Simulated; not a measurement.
**AlH2− (singlet): one geometry, many settings at scale of all distances = 1.482**

Aim: run AlH2− (singlet) at one geometry under a spread of methods and options, and see what each costs and gives.

Computed with an electronic-structure code, Gaussian basis. Level: the settings change from run to run.

17 further runs of the same task are left out: 1 for a mislabelled method, 12 that didn't finish, 4 set aside as unsound or not needed.

## Step 1: The geometry

The geometry derives from a PBE0/def2-TZVPD stationary point (not a proven minimum). All distances are scaled together.

3 atoms, charge -1, spin multiplicity 1.

Atoms are counted from 1 here; the program's logs count them from 0.

No contacts short enough for the rule that draws bonds.

## Step 2: MP2 on RHF/6-31++G**

File in.yaml:

```yaml
crystal:
  periodic: [false, false, false]
  atoms:
    - {symbol: Al, position_ang: [0.000000, -0.120114, 0.000000]}
    - {symbol: H, position_ang: [0.000000, 1.607661, -1.827129]}
    - {symbol: H, position_ang: [0.000000, 1.607662, 1.827128]}
basis:
  gaussian: {orbitals: "6-31++G**"}
total_charge: -1
magnetization: {spin_polarized: false}
correlation: {method: mp2, electrons: outside_noble_gas}
scf: {lower_state_search: off}
output: {forces: true}
```

Started as:

```sh
$ dft run in.yaml --threads 1 --pin off --events-out ev --progress --plain --max-ram 2393MiB
```

Output:

```text
Functional definition: HF
  name "HF"
  cite "Fock, Z. Phys. 61, 126 (1930) doi:10.1007/BF01340294"
  parent pbe
  exchange = exact_x
  correlation = 0
these checks for a lower state are left out or cut short: starts, cluster_reference, orbital_swaps, neighbouring_geometries, increment
291 factors; integrals over basis functions are off by at most 3.1e-4 eV
mean field evaluation 1: about -6609.7487 eV, gradient 9.4e0 eV
mean field evaluation 2: about -6609.7501 eV, gradient 9.4e0 eV
mean field evaluation 4: about -6610.5991 eV, gradient 8.6e-1 eV
mean field evaluation 8: about -6610.6118 eV, gradient 1.4e-3 eV
mean field -6610.61177702 eV, -242.9355019721 hartree, gradient 4.9e-6 eV, S^2 0.000000; 0 other end points of the search recorded, 0 dependent functions left out
5 core orbitals not correlated: weight in the atoms' cores, before any rotation towards them, 1.000 or more for the frozen orbitals, at most 0.000 for the correlated occupied ones
reference -6610.61177702 eV, -242.9355019721 hartree; 3, 3 occupied and 27, 27 virtual orbitals, 291 factors
second order -1.87720275 eV of doubles, -0.00000000 eV of singles
the calculation of the forces begins
Total energy: -6612.48897977 eV, -243.0044879007 hartree
Atom 0 at     0.000000    -0.120114     0.000000 Å, force    -0.000000     2.095658    -0.000001 eV/Å
Atom 1 at     0.000000     1.607661    -1.827129 Å, force     0.000000    -1.047829     1.009509 eV/Å
Atom 2 at     0.000000     1.607662     1.827128 Å, force     0.000000    -1.047829    -1.009508 eV/Å
Dipole moment:    -0.000000    -1.325496     0.000000 e Å
Checks for a lower state left out: starts, cluster_reference, orbital_swaps, neighbouring_geometries, increment
```

Wall time 0.18 s (1 thread of Arm Neoverse V1, shared host).

## Step 3: CCSDT on RHF/6-31++G**

Changes to in.yaml since step 2:

```diff
@@ -10,4 +10,3 @@
 magnetization: {spin_polarized: false}
-correlation: {method: mp2, electrons: outside_noble_gas}
-scf: {lower_state_search: off}
-output: {forces: true}
+correlation: {method: ccsdt, electrons: outside_noble_gas}
+scf: {omitted_lower_state_checks: [cluster_reference]}
```

The command is unchanged.

Output, cut to the lines that bear on the results:

```text
Functional definition: HF
  name "HF"
  cite "Fock, Z. Phys. 61, 126 (1930) doi:10.1007/BF01340294"
  parent pbe
[...]
548 factors; integrals over basis functions are off by at most 2.3e-7 eV
[...]
mean field -6610.61182384 eV, -242.9355036925 hartree, gradient 5.1e-6 eV, S^2 0.000000; 3 other end points of the search recorded, 0 dependent functions left out
5 core orbitals not correlated: weight in the atoms' cores, before any rotation towards them, 1.000 or more for the frozen orbitals, at most 0.000 for the correlated occupied ones
reference -6610.61182384 eV, -242.9355036925 hartree; 3, 3 occupied and 27, 27 virtual orbitals, 548 factors
second order -1.87725287 eV of doubles, -0.00000000 eV of singles
cycle   1  -2.30990849 eV  change   -4.3e-1 eV  update   9.0e-2
[...]
cycle  16  -2.75030097 eV  change   -8.1e-8 eV  update   2.8e-7
Total energy: -6613.36212481 eV, -243.0365753890 hartree
Checks for a lower state left out: cluster_reference
```

Wall time 0.81 s (1 thread of Arm Neoverse V1, shared host).

From the report: correlation -2.7503 eV; T1 0.034; largest double amplitude 0.07.

## Step 4: BCCD(T) on UHF/pcseg-2

File in.yaml:

```yaml
crystal:
  periodic: [false, false, false]
  atoms:
    - {symbol: Al, position_ang: [0.000000, -0.120114, 0.000000]}
    - {symbol: H, position_ang: [0.000000, 1.607661, -1.827129]}
    - {symbol: H, position_ang: [0.000000, 1.607662, 1.827128]}
basis:
  gaussian: {orbitals: pcseg-2, fitting: {mean_field: def2-universal-jkfit}}
total_charge: -1
magnetization: {spin_polarized: true, initial_magnetization: 0}
hamiltonian: {pseudopotentials: {relativity: scalar}}
correlation: {method: bccd_t, electrons: outside_noble_gas}
output: {forces: true}
```

Launched as before.

Output, cut to the lines that bear on the results:

```text
Functional definition: HF
  name "HF"
  cite "Fock, Z. Phys. 61, 126 (1930) doi:10.1007/BF01340294"
  parent pbe
[...]
164 factors; integrals over basis functions are off by at most 1.5e0 eV
[...]
mean field -6621.89516195 eV, -243.3501587199 hartree, gradient 1.0e-6 eV, S^2 0.000000; 11 other end points of the search recorded, 0 dependent functions left out
determinant -6621.89516195 eV, -243.3501587199 hartree, with singles and doubles -6625.05351429 eV, -243.4662260276 hartree
determinant -6620.73158655 eV, -243.3073981128 hartree, with singles and doubles -6623.24485659 eV, -243.3997590832 hartree
determinant -6620.17614640 eV, -243.2869860636 hartree, with singles and doubles -6622.61226260 eV, -243.3765116826 hartree
determinant -6618.71317682 eV, -243.2332229231 hartree, with singles and doubles -6621.72325972 eV, -243.3438414295 hartree
determinant -6618.59725496 eV, -243.2289628733 hartree, with singles and doubles -6621.82812492 eV, -243.3476951544 hartree
5 core orbitals not correlated: weight in the atoms' cores, before any rotation towards them, 1.000 or more for the frozen orbitals, at most 0.000 for the correlated occupied ones
reference -6621.89516195 eV, -243.3501587199 hartree; 3, 3 occupied and 54, 54 virtual orbitals, 164 factors
second order -2.27836512 eV of doubles, -0.00000000 eV of singles
cycle   1  -3.06142333 eV  change   -9.6e-2 eV  update   2.2e-2
[...]
cycle  16  -3.07106316 eV  change   -4.3e-8 eV  update   5.2e-8
perturbative correction -0.08504181 eV, -0.0031252288 hartree
[...]
Total energy: -6625.05126692 eV, -243.4661434384 hartree
Relativity: scalar
Atom 0 at     0.000000    -0.120114     0.000000 Å, force    -0.000000     2.041300    -0.000001 eV/Å
Atom 1 at     0.000000     1.607661    -1.827129 Å, force    -0.000000    -1.020650     0.982573 eV/Å
Atom 2 at     0.000000     1.607662     1.827128 Å, force     0.000000    -1.020650    -0.982572 eV/Å
Dipole moment:    -0.000000    -1.182687     0.000000 e Å
```

It took 4.1 s on 1 thread of Arm Neoverse V1, shared host.

From the report: ⟨S²⟩ of the determinant 0.000 (pure singlet: 0.00); correlation -3.1561 eV; largest double amplitude 0.07.

## Step 5: NEVPT2(2,8)/def2-SVPD

File in.yaml:

```yaml
crystal:
  periodic: [false, false, false]
  atoms:
    - {symbol: Al, position_ang: [0.000000, -0.120114, 0.000000]}
    - {symbol: H, position_ang: [0.000000, 1.607661, -1.827129]}
    - {symbol: H, position_ang: [0.000000, 1.607662, 1.827128]}
basis:
  gaussian: {orbitals: def2-SVPD, point_charges: [{charge: -1.00, position_ang: [4.120, 0.149, 0.530]}]}
total_charge: -1
correlation: {method: sc_nevpt2, electrons: all, active_space: {window: {electrons: 2, orbitals: 8}, states: [{multiplicity: 1, weights: [1, 1, 0.5]}], root: 2}}
accuracy: high
output: {forces: true}
```

Launched as before.

Output, cut to the lines that bear on the results:

```text
Functional definition: HF
  name "HF"
  cite "Fock, Z. Phys. 61, 126 (1930) doi:10.1007/BF01340294"
  parent pbe
[...]
704 factors; integrals over basis functions are off by at most 2.8e-9 eV
[...]
mean field -6605.98952304 eV, -242.7656372714 hartree, gradient 4.0e-8 eV, S^2 0.000000; 0 other end points of the search recorded, 0 dependent functions left out
reference -6605.98952304 eV, -242.7656372714 hartree; 8, 8 occupied and 32, 32 virtual orbitals, 704 factors
state -6606.77719972 eV, -242.7945838554 hartree
state -6604.07630866 eV, -242.6953279396 hartree
state -6603.18986540 eV, -242.6627517506 hartree
state -6606.77719972 eV, -242.7945838554 hartree; corrected -6608.62980425 eV, -242.8626658158 hartree
state -6604.07630866 eV, -242.6953279396 hartree; corrected -6606.12655492 eV, -242.7706730999 hartree
state -6603.18986540 eV, -242.6627517506 hartree; corrected -6605.21223350 eV, -242.7370724075 hartree
[...]
Total energy: -6605.21223350 eV, -242.7370724075 hartree
Atom 0 at     0.000000    -0.120114     0.000000 Å, force    -0.154027     0.399966    -0.775203 eV/Å
Atom 1 at     0.000000     1.607661    -1.827129 Å, force    -0.056109    -0.542305     0.410864 eV/Å
Atom 2 at     0.000000     1.607662     1.827128 Å, force     0.015678     0.146592     0.307488 eV/Å
Dipole moment:     0.370957    -0.162498     0.596184 e Å
```

Run time: 2.7 s. Hardware: 1 thread of Arm Neoverse V1, shared host.

From the report: 64 determinants; active occupations (of the averaged states) 1.32, 0.40, 0.20, 0.07, 0.00, 0.00, 0.00, 0.00.

## Step 6: CCSD on UHF/cc-pVTZ-DK

File in.yaml:

```yaml
crystal:
  periodic: [false, false, false]
  atoms:
    - {symbol: Al, position_ang: [0.000000, -0.120114, 0.000000]}
    - {symbol: H, position_ang: [0.000000, 1.607661, -1.827129]}
    - {symbol: H, position_ang: [0.000000, 1.607662, 1.827128]}
basis:
  gaussian: {orbitals: cc-pVTZ-DK}
total_charge: -1
magnetization: {spin_polarized: true, initial_magnetization: 0}
hamiltonian: {pseudopotentials: {relativity: none}}
correlation: {method: ccsd, electrons: valence}
scf: {lower_state_search: light}
output: {forces: true}
```

Launched as before.

Output, cut to the lines that bear on the results:

```text
Functional definition: HF
  name "HF"
  cite "Fock, Z. Phys. 61, 126 (1930) doi:10.1007/BF01340294"
  parent pbe
[...]
357 factors; integrals over basis functions are off by at most 8.1e-4 eV
[...]
mean field -6608.65983543 eV, -242.8637694414 hartree, gradient 1.9e-6 eV, S^2 0.120731; 12 other end points of the search recorded, 0 dependent functions left out
determinant -6608.65983543 eV, -242.8637694414 hartree, with singles and doubles -6612.14929692 eV, -242.9920047860 hartree
determinant -6607.52502881 eV, -242.8220660676 hartree, with singles and doubles -6610.38871584 eV, -242.9273046246 hartree
determinant -6606.90860342 eV, -242.7994128521 hartree, with singles and doubles -6609.71203609 eV, -242.9024371024 hartree
determinant -6605.20223861 eV, -242.7367051019 hartree, with singles and doubles -6608.90256894 eV, -242.8726897334 hartree
[...]
5 core orbitals not correlated: weight in the atoms' cores, before any rotation towards them, 1.000 or more for the frozen orbitals, at most 0.000 for the correlated occupied ones
reference -6608.65318319 eV, -242.8635249762 hartree; 3, 3 occupied and 54, 54 virtual orbitals, 357 factors
second order -2.54605465 eV of doubles, -0.00000000 eV of singles
cycle   1  -3.39701256 eV  change   -6.5e-7 eV  update   2.6e-6
[...]
cycle   3  -3.39701187 eV  change    5.6e-7 eV  update   7.3e-7
[...]
WARN: the results are in doubt because the basis set is contracted for relativity, which is off
Total energy: -6612.05019506 eV, -242.9883628598 hartree
Atom 0 at     0.000000    -0.120114     0.000000 Å, force     0.000000     2.104325    -0.000001 eV/Å
Atom 1 at     0.000000     1.607661    -1.827129 Å, force    -0.000000    -1.052162     1.037108 eV/Å
Atom 2 at     0.000000     1.607662     1.827128 Å, force    -0.000000    -1.052163    -1.037107 eV/Å
Dipole moment:    -0.000000    -0.988069     0.000000 e Å
In doubt: the basis set is contracted for relativity, which is off
```

It took 5.5 s on 1 thread of Arm Neoverse V1, shared host.

From the report: ⟨S²⟩ of the determinant 0.000 (pure singlet: 0.00); correlation -3.3970 eV; T1 0.031; largest double amplitude 0.08. The program marks this result as in doubt; its last lines say why.

## Step 7: CCSDT on RHF/6-31++G**

File in.yaml:

```yaml
crystal:
  periodic: [false, false, false]
  atoms:
    - {symbol: Al, position_ang: [0.000000, -0.120114, 0.000000]}
    - {symbol: H, position_ang: [0.000000, 1.607661, -1.827129]}
    - {symbol: H, position_ang: [0.000000, 1.607662, 1.827128]}
basis:
  gaussian: {orbitals: "6-31++G**", fitting: {mean_field: def2-universal-jkfit}}
total_charge: -1
magnetization: {spin_polarized: false}
hamiltonian: {pseudopotentials: {relativity: scalar}}
correlation: {method: ccsdt, electrons: outside_noble_gas}
```

The command is unchanged.

Output, cut to the lines that bear on the results:

```text
Functional definition: HF
  name "HF"
  cite "Fock, Z. Phys. 61, 126 (1930) doi:10.1007/BF01340294"
  parent pbe
[...]
164 factors; integrals over basis functions are off by at most 4.3e-1 eV
[...]
mean field -6621.39755664 eV, -243.3318720619 hartree, gradient 2.7e-6 eV, S^2 0.000000; 0 other end points of the search recorded, 0 dependent functions left out
5 core orbitals not correlated: weight in the atoms' cores, before any rotation towards them, 1.000 or more for the frozen orbitals, at most 0.000 for the correlated occupied ones
reference -6621.39755664 eV, -243.3318720619 hartree; 3, 3 occupied and 27, 27 virtual orbitals, 164 factors
second order -1.87139122 eV of doubles, -0.00000000 eV of singles
cycle   1  -2.30823742 eV  change   -4.4e-1 eV  update   9.1e-2
[...]
cycle  16  -2.74925718 eV  change    1.3e-8 eV  update   2.8e-7
Total energy: -6624.14681382 eV, -243.4329053998 hartree
Relativity: scalar
```

Wall time 0.54 s (1 thread of Arm Neoverse V1, shared host).

From the report: correlation -2.7493 eV; T1 0.034; largest double amplitude 0.07.

## Step 8: MRCISD+Q(relaxed)(4,3)/STO-3G

File in.yaml:

```yaml
crystal:
  periodic: [false, false, false]
  atoms:
    - {symbol: Al, position_ang: [0.000000, -0.120114, 0.000000]}
    - {symbol: H, position_ang: [0.000000, 1.607661, -1.827129]}
    - {symbol: H, position_ang: [0.000000, 1.607662, 1.827128]}
basis:
  gaussian: {orbitals: STO-3G}
total_charge: -1
correlation: {method: fic_mrcisd_q_relaxed, electrons: outside_noble_gas, active_space: {window: {electrons: 4, orbitals: 3}}}
```

Launched as before.

Output, cut to the lines that bear on the results:

```text
Functional definition: HF
  name "HF"
  cite "Fock, Z. Phys. 61, 126 (1930) doi:10.1007/BF01340294"
  parent pbe
[...]
113 factors; integrals over basis functions are off by at most 2.8e-5 eV
[...]
mean field -6520.75768501 eV, -239.6334249958 hartree, gradient 1.1e-6 eV, S^2 0.000000; 0 other end points of the search recorded, 0 dependent functions left out; unrestricted orbitals would lower it
reference -6520.75768501 eV, -239.6334249958 hartree; 8, 8 occupied and 3, 3 virtual orbitals, 113 factors
state -6521.45817481 eV, -239.6591675211 hartree
contracted CI cycle   1: correlation 0.00000000 eV, 0.0000000000 hartree, residual 4.42e0 eV
contracted CI cycle   2: correlation -0.77381311 eV, -0.0284371074 hartree, residual 1.93e0 eV
contracted CI cycle   3: correlation -0.97525023 eV, -0.0358397848 hartree, residual 4.98e-1 eV
contracted CI cycle   4: correlation -0.98683982 eV, -0.0362656944 hartree, residual 2.72e-1 eV
[...]
contracted CI cycle   5: correlation -1.30809939 eV, -0.0480717658 hartree, residual 7.65e-2 eV
contracted CI cycle   6: correlation -1.30832449 eV, -0.0480800383 hartree, residual 2.24e-2 eV
contracted CI cycle   7: correlation -1.30834799 eV, -0.0480809018 hartree, residual 6.65e-3 eV
contracted CI cycle   8: correlation -1.30835055 eV, -0.0480809958 hartree, residual 3.48e-3 eV
contracted CI cycle   9: correlation -1.30835104 eV, -0.0480810139 hartree, residual 6.95e-4 eV
state -6521.13709302 eV, -239.6473679831 hartree; corrected -6522.56049707 eV, -239.6996771171 hartree
state -6521.13709302 eV, -239.6473679831 hartree; corrected -6522.56049707 eV, -239.6996771171 hartree
the orbitals are reached from a further start. From the first start the search ends at -6521.45809869 eV, -239.6591647240 hartree
WARN: 1 active orbitals are nearly empty or full. The corrections depend on them more than the energy does, and are more stable in an active space without them
WARN: the results are in doubt because another end's mean lies 0.321 eV lower, and its corrected mean 0.049 eV higher
Total energy: -6522.56049707 eV, -239.6996771171 hartree
In doubt: another end's mean lies 0.321 eV lower, and its corrected mean 0.049 eV higher
```

Run time: 0.42 s. Hardware: 1 thread of Arm Neoverse V1, shared host.

From the report: 5 determinants; active occupations 2.00, 1.96, 0.04. Mind the lines of doubt at the end of the log.

## Step 9: CASCI(2,3)/6-31++G**

File in.yaml:

```yaml
crystal:
  periodic: [false, false, false]
  atoms:
    - {symbol: Al, position_ang: [0.000000, -0.120114, 0.000000]}
    - {symbol: H, position_ang: [0.000000, 1.607661, -1.827129]}
    - {symbol: H, position_ang: [0.000000, 1.607662, 1.827128]}
basis:
  gaussian: {orbitals: "6-31++G**"}
total_charge: -1
correlation: {active_space: {window: {electrons: 2, orbitals: 3}, fixed_orbitals: true}}
accuracy: high
scf: {lower_state_search: off}
```

Launched as before.

Output:

```text
Functional definition: HF
  name "HF"
  cite "Fock, Z. Phys. 61, 126 (1930) doi:10.1007/BF01340294"
  parent pbe
  exchange = exact_x
  correlation = 0
these checks for a lower state are left out or cut short: stability, starts, cluster_reference, orbital_swaps, neighbouring_geometries, increment
603 factors; integrals over basis functions are off by at most 3.3e-9 eV
mean field evaluation 1: about -6609.7490 eV, gradient 9.4e0 eV
mean field evaluation 2: about -6609.7499 eV, gradient 9.4e0 eV
mean field evaluation 4: about -6610.5990 eV, gradient 8.6e-1 eV
mean field evaluation 8: about -6610.6118 eV, gradient 1.3e-3 eV
mean field -6610.61182385 eV, -242.9355036930 hartree, gradient 4.1e-8 eV, S^2 0.000000; 0 other end points of the search recorded, 0 dependent functions left out
reference -6610.61182385 eV, -242.9355036930 hartree; 8, 8 occupied and 27, 27 virtual orbitals, 603 factors
state -6610.61970276 eV, -242.9357932376 hartree
Total energy: -6610.61970276 eV, -242.9357932376 hartree
Checks for a lower state left out: stability, starts, cluster_reference, orbital_swaps, neighbouring_geometries, increment
```

Wall time 0.21 s (1 thread of Arm Neoverse V1, shared host).

From the report: 5 determinants; active occupations 2.00, 0.00, 0.00.

## Step 10: CASSCF(4,5)/def2-SVP

File in.yaml:

```yaml
crystal:
  periodic: [false, false, false]
  atoms:
    - {symbol: Al, position_ang: [0.000000, -0.120114, 0.000000]}
    - {symbol: H, position_ang: [0.000000, 1.607661, -1.827129]}
    - {symbol: H, position_ang: [0.000000, 1.607662, 1.827128]}
basis:
  gaussian: {orbitals: def2-SVP}
total_charge: -1
hamiltonian: {pseudopotentials: {relativity: scalar}}
correlation: {active_space: {window: {electrons: 4, orbitals: 5}}}
output: {forces: true}
```

The command is unchanged.

Output, cut to the lines that bear on the results:

```text
Functional definition: HF
  name "HF"
  cite "Fock, Z. Phys. 61, 126 (1930) doi:10.1007/BF01340294"
  parent pbe
[...]
262 factors; integrals over basis functions are off by at most 6.6e-4 eV
[...]
mean field -6619.28732243 eV, -243.2543223852 hartree, gradient 6.3e-6 eV, S^2 0.000000; 0 other end points of the search recorded, 0 dependent functions left out
reference -6619.28732243 eV, -243.2543223852 hartree; 8, 8 occupied and 20, 20 virtual orbitals, 262 factors
state -6620.55864451 eV, -243.3010426100 hartree
[...]
WARN: the results are in doubt because the forces break the atoms' symmetry
Total energy: -6620.55864451 eV, -243.3010426100 hartree
Relativity: scalar
Atom 0 at     0.000000    -0.120114     0.000000 Å, force     0.000000     1.947348    -0.056163 eV/Å
Atom 1 at     0.000000     1.607661    -1.827129 Å, force    -0.000000    -1.000228     1.016141 eV/Å
Atom 2 at     0.000000     1.607662     1.827128 Å, force    -0.000000    -0.947120    -0.959978 eV/Å
Dipole moment:    -0.000000    -0.813403     0.021147 e Å
In doubt: the forces break the atoms' symmetry
```

Run time: 0.87 s. Hardware: 1 thread of Arm Neoverse V1, shared host.

From the report: 100 determinants; active occupations 1.93, 1.92, 0.08, 0.07, 0.00. The program marks this result as in doubt; its last lines say why.

## Step 11: All runs side by side

Where basis and cores are those of an earlier FCI/6-31++G** run (-6613.3642 eV), and the state is the same kind, the miss against it is given. † marks a result that the program doubts.

```
                                                                      level         correlated  functions  energy (eV)  from FCI (meV)    time
                                                       MP2 on RHF/6-31++G**  outside noble gas         35   -6612.4890           875.3  0.18 s
                                                     CCSDT on RHF/6-31++G**  outside noble gas         35   -6613.3621             2.1  0.81 s
                                    BCCD(T) on UHF/pcseg-2 (relativity set)  outside noble gas         62   -6625.0513                   4.1 s
NEVPT2(2,8)/def2-SVPD (excited root 2 of an average, beside a point charge)                all         40   -6605.2122                   2.7 s
                                                   CCSD on UHF/cc-pVTZ-DK †            valence         62   -6612.0502                   5.5 s
                                    CCSDT on RHF/6-31++G** (relativity set)  outside noble gas         35   -6624.1468                  0.54 s
                                            MRCISD+Q(relaxed)(4,3)/STO-3G †  outside noble gas         11   -6522.5605                  0.42 s
                                                       CASCI(2,3)/6-31++G**                            35   -6610.6197          2744.5  0.21 s
                                    CASSCF(4,5)/def2-SVP (relativity set) †                            28   -6620.5586                  0.87 s
```

## Step 12: Outcome

| quantity | value |
| --- | --- |
| runs | 9 |
| quickest | MP2 on RHF/6-31++G**, 0.18 s |
| slowest | CCSD on UHF/cc-pVTZ-DK †, 5.5 s |

In words: Total energies in different bases, with other cores or another treatment of relativity can't be set against each other. CCSD on UHF/cc-pVTZ-DK † took 31 times as long as MP2 on RHF/6-31++G**; the jobs differ in more than the method. Among the correlated runs with a miss given, it spans +2 to +875 meV. Hartree-Fock, CASSCF and CASCI lack dynamic correlation by design.
